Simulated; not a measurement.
1T (CdI2-type) ZrS2 was calculated with r²SCAN (PAW).

Numerical settings: plane-wave cutoff 560 eV, 12×12×6 k mesh (along the axes of the cell as run), Fermi–Dirac smearing 0.01 eV, scalar-relativistic PAW data made under PBE.

Cell (relaxed at this level):

```yaml
crystal:
  lattice:
    - [1.84549, -3.19649, 0.00000]
    - [1.84549, 3.19649, 0.00000]
    - [0.00000, 0.00000, 6.09699]
  atoms:
    - { symbol: Zr, position: [0.00000, 0.00000, 0.00000] }
    - { symbol: S, position: [0.33333, 0.66667, 0.23564] }
    - { symbol: S, position: [0.66667, 0.33333, 0.76436] }
```

Q: Give the computed bulk modulus B0, band gap and smallest direct gap on the k points sampled.

A: 
- bulk modulus B0 = 15.2 GPa
- band gap = 1.37 eV
- smallest direct gap on the k points sampled = 2.00 eV

Measured, for comparison: band gap 1.7 eV (temperature not stated, not corrected to a static lattice, fundamental, indirect, our sources range from 1.68 to 1.78; as tabulated in Rybak et al. (2022), arXiv:2210.12074).

Note: for a layered or molecular solid the relaxed cell lies over 5 % above the published volume, where the minimum can be shallow; the cell comes from a level without a dispersion term, which matters for the spacing of layers, chains or molecules; the bulk modulus comes from volumes at which shape and atoms were relaxed.

Spin–orbit coupling is not included.

The computed numbers hold no vibrational or temperature effects.
